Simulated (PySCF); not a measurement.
PySCF input (TPSS/def2-TZVPD):

```python
from pyscf import gto, scf, dft

mol = gto.M(
    atom='''
    O    -1.05297413   -0.43952894   -0.11430900
    C    -0.11857439    0.41430461   -0.04480592
    O     1.11882114    0.20945632    0.13919073
    H    -0.82585003   -1.38653763   -0.01792145
    H    -0.41632733    1.45466772   -0.15731837
    H     1.42684761   -0.71337678    0.24502150
    ''',
    basis='def2-tzvpd',
    charge=1,
    spin=0,
    verbose=4,
)

mf = dft.RKS(mol, xc='tpss').density_fit(auxbasis='def2-universal-jkfit')
mf.grids.level = 3
mf.conv_tol = 1e-9
mf.max_cycle = 100
mf.max_memory = 1500
mf.kernel()
if not mf.converged:
    mf = mf.newton()
    mf.kernel(mf.make_rdm1())
mf.analyze()
```

Output:

```
PySCF version 2.14.0

[INPUT] verbose = 4
[INPUT] num. atoms = 6
[INPUT] num. electrons = 24
[INPUT] charge = 1
[INPUT] spin (= nelec alpha-beta = 2S) = 0
[INPUT] symmetry False subgroup None
[INPUT] Mole.unit = angstrom
[INPUT] Symbol           X                Y                Z      unit          X                Y                Z       unit  Magmom
[INPUT]  1 O     -1.052974130000  -0.439528940000  -0.114309000000 AA   -1.989832721952  -0.830589320420  -0.216012703573 Bohr   0.0
[INPUT]  2 C     -0.118574390000   0.414304610000  -0.044805920000 AA   -0.224073122487   0.782922245045  -0.084670917559 Bohr   0.0
[INPUT]  3 O      1.118821140000   0.209456320000   0.139190730000 AA    2.114265536974   0.395815079859   0.263032358778 Bohr   0.0
[INPUT]  4 H     -0.825850030000  -1.386537630000  -0.017921450000 AA   -1.560630376664  -2.620176382104  -0.033866632255 Bohr   0.0
[INPUT]  5 H     -0.416327330000   1.454667720000  -0.157318370000 AA   -0.786744631871   2.748923593045  -0.297288633663 Bohr   0.0
[INPUT]  6 H      1.426847610000  -0.713376780000   0.245021500000 AA    2.696351204390  -1.348086737824   0.463023529630 Bohr   0.0

nuclear repulsion = 77.9622354966372
number of shells = 56
number of NR pGTOs = 195
number of NR cGTOs = 144
basis = def2-tzvpd
ecp = {}

******** <class 'pyscf.df.df_jk.DFRKS'> ********
method = DFRKS
initial guess = minao
damping factor = 0
level_shift factor = 0
DIIS = <class 'pyscf.scf.diis.CDIIS'>
diis_start_cycle = 1
diis_space = 8
diis_damp = 0
SCF conv_tol = 1e-09
SCF conv_tol_grad = None
SCF max_cycles = 100
direct_scf = False
XC library pyscf.dft.libxc version 7.1.2
    S. Lehtola, C. Steigemann, M. J. T. Oliveira, and M. A. L. Marques,  SoftwareX 7, 1–5 (2018)
XC functionals = tpss
    J. Tao, J. P. Perdew, V. N. Staroverov, and G. E. Scuseria,  Phys. Rev. Lett. 91, 146401 (2003)
    J. P. Perdew, J. Tao, V. N. Staroverov, and G. E. Scuseria,  J. Chem. Phys. 120, 6898 (2004)
    J. Tao, J. P. Perdew, V. N. Staroverov, and G. E. Scuseria,  Phys. Rev. Lett. 91, 146401 (2003)
    J. P. Perdew, J. Tao, V. N. Staroverov, and G. E. Scuseria,  J. Chem. Phys. 120, 6898 (2004)
radial grids:
    Treutler-Ahlrichs [JCP 102, 346 (1995); DOI:10.1063/1.469408] (M4) radial grids

becke partition: Becke, JCP 88, 2547 (1988); DOI:10.1063/1.454033
pruning grids: <function nwchem_prune>
grids dens level: 3
symmetrized grids: False
atomic radii adjust function: <function treutler_atomic_radii_adjust>
small_rho_cutoff = 0
Set gradient conv threshold to 3.16228e-05
Initial guess from minao.
tot grids = 71712
init E= -190.912262499394
  HOMO = -0.419106478330942  LUMO = -0.103845124991579  gap/eV = 8.57870
cycle= 1 E= -190.049148088455  delta_E= 0.863  |g|= 0.809  |ddm|= 1.78
  HOMO = -0.514472749943406  LUMO = -0.336490196440423  gap/eV = 4.84315
[...]
cycle= 9 E= -190.159648540822  delta_E= -1.76e-10  |g|= 2.67e-05  |ddm|= 3.21e-05
  HOMO = -0.60495054235746  LUMO = -0.33934408396285  gap/eV = 7.22752
Extra cycle  E= -190.159648540031  delta_E= 7.91e-10  |g|= 7.06e-05  |ddm|= 4.79e-05
converged SCF energy = -190.159648540031
**** SCF Summaries ****
Total Energy =                        -190.159648540030702
Nuclear Repulsion Energy =              77.962235496637248
One-electron Energy =                 -406.686468661102310
Two-electron Energy =                  138.564584624434360
Two-electron Coulomb Energy =          162.032089885800417
DFT Exchange-Correlation Energy =      -23.467505261366050
HOMO-LUMO gap [eV] =                     7.227519868780815
**** MO energy ****
MO #1   energy= -19.2407443679651  occ= 2
MO #2   energy= -19.240715909742   occ= 2
MO #3   energy= -10.4292714727161  occ= 2
MO #4   energy= -1.36903872780119  occ= 2
MO #5   energy= -1.29794943307125  occ= 2
MO #6   energy= -0.943163667507626 occ= 2
MO #7   energy= -0.868861284991137 occ= 2
MO #8   energy= -0.761142272552163 occ= 2
MO #9   energy= -0.710571953187127 occ= 2
MO #10  energy= -0.65893000108505  occ= 2
MO #11  energy= -0.619045122856632 occ= 2
MO #12  energy= -0.60495054235746  occ= 2
MO #13  energy= -0.33934408396285  occ= 0
MO #14  energy= -0.240812604160404 occ= 0
MO #15  energy= -0.193197047189212 occ= 0
MO #16  energy= -0.157227010774122 occ= 0
MO #17  energy= -0.124932464923697 occ= 0
MO #18  energy= -0.12164817506872  occ= 0
MO #19  energy= -0.0830795499212108 occ= 0
MO #20  energy= -0.0733418635583774 occ= 0
MO #21  energy= -0.0543619850370203 occ= 0
MO #22  energy= -0.0534163497279448 occ= 0
MO #23  energy= -0.0520273163139109 occ= 0
MO #24  energy= -0.03941695849984  occ= 0
MO #25  energy= -0.0121363378347858 occ= 0
MO #26  energy= 0.013657937876367  occ= 0
MO #27  energy= 0.0435333973974081 occ= 0
MO #28  energy= 0.0465222979629239 occ= 0
MO #29  energy= 0.048985322914784  occ= 0
MO #30  energy= 0.0606213730356582 occ= 0
MO #31  energy= 0.0660936167773057 occ= 0
MO #32  energy= 0.0812750273407604 occ= 0
MO #33  energy= 0.0859421406029242 occ= 0
MO #34  energy= 0.105033111383209  occ= 0
MO #35  energy= 0.110559728371585  occ= 0
MO #36  energy= 0.136585901278221  occ= 0
MO #37  energy= 0.137843381187811  occ= 0
MO #38  energy= 0.14668007960509   occ= 0
MO #39  energy= 0.160612587824433  occ= 0
MO #40  energy= 0.192830977957858  occ= 0
MO #41  energy= 0.193661384009705  occ= 0
MO #42  energy= 0.200656088855425  occ= 0
MO #43  energy= 0.211544575898645  occ= 0
MO #44  energy= 0.266894993685309  occ= 0
MO #45  energy= 0.273386447390269  occ= 0
MO #46  energy= 0.297896509025582  occ= 0
MO #47  energy= 0.309237927099609  occ= 0
MO #48  energy= 0.326163020140453  occ= 0
MO #49  energy= 0.331639754871698  occ= 0
MO #50  energy= 0.3367141133459    occ= 0
MO #51  energy= 0.342229772765766  occ= 0
MO #52  energy= 0.375081525092842  occ= 0
MO #53  energy= 0.419311194044482  occ= 0
MO #54  energy= 0.446438052461716  occ= 0
MO #55  energy= 0.489568325705988  occ= 0
MO #56  energy= 0.496876730515515  occ= 0
MO #57  energy= 0.517917210864549  occ= 0
MO #58  energy= 0.535746495746278  occ= 0
MO #59  energy= 0.553403047271351  occ= 0
MO #60  energy= 0.587150278438905  occ= 0
MO #61  energy= 0.61561477604597   occ= 0
MO #62  energy= 0.633398709107306  occ= 0
MO #63  energy= 0.654512563649096  occ= 0
MO #64  energy= 0.677404530669421  occ= 0
MO #65  energy= 0.779180627265021  occ= 0
MO #66  energy= 0.801547470474283  occ= 0
MO #67  energy= 0.844579622388679  occ= 0
MO #68  energy= 0.849264541437544  occ= 0
MO #69  energy= 0.949868068266575  occ= 0
MO #70  energy= 1.0428670218539    occ= 0
MO #71  energy= 1.06807281147181   occ= 0
MO #72  energy= 1.25171167427943   occ= 0
MO #73  energy= 1.25352233698478   occ= 0
MO #74  energy= 1.30026471474976   occ= 0
MO #75  energy= 1.30779018478932   occ= 0
MO #76  energy= 1.43308420532576   occ= 0
MO #77  energy= 1.44385200541524   occ= 0
MO #78  energy= 1.46884748866495   occ= 0
MO #79  energy= 1.56174485722981   occ= 0
MO #80  energy= 1.57579719484301   occ= 0
MO #81  energy= 1.59191145772445   occ= 0
MO #82  energy= 1.64873463562088   occ= 0
MO #83  energy= 1.71096203926843   occ= 0
MO #84  energy= 1.78914484225842   occ= 0
MO #85  energy= 1.87719102082697   occ= 0
MO #86  energy= 1.88268061369531   occ= 0
MO #87  energy= 1.91982353200082   occ= 0
MO #88  energy= 1.95609055574045   occ= 0
MO #89  energy= 1.98956007737964   occ= 0
MO #90  energy= 2.12616875912915   occ= 0
MO #91  energy= 2.15196798664516   occ= 0
MO #92  energy= 2.22914351459352   occ= 0
MO #93  energy= 2.40346620917331   occ= 0
MO #94  energy= 2.44506875164085   occ= 0
MO #95  energy= 2.44800557660464   occ= 0
MO #96  energy= 2.45256643252547   occ= 0
MO #97  energy= 2.61766452434803   occ= 0
MO #98  energy= 2.62405981598811   occ= 0
MO #99  energy= 2.64531488245577   occ= 0
MO #100 energy= 2.70941821771011   occ= 0
MO #101 energy= 2.77081842543576   occ= 0
MO #102 energy= 2.82705960384486   occ= 0
MO #103 energy= 2.86834786958752   occ= 0
MO #104 energy= 2.88603187588986   occ= 0
MO #105 energy= 2.88655922015099   occ= 0
MO #106 energy= 3.01431488041539   occ= 0
MO #107 energy= 3.05767697818366   occ= 0
```
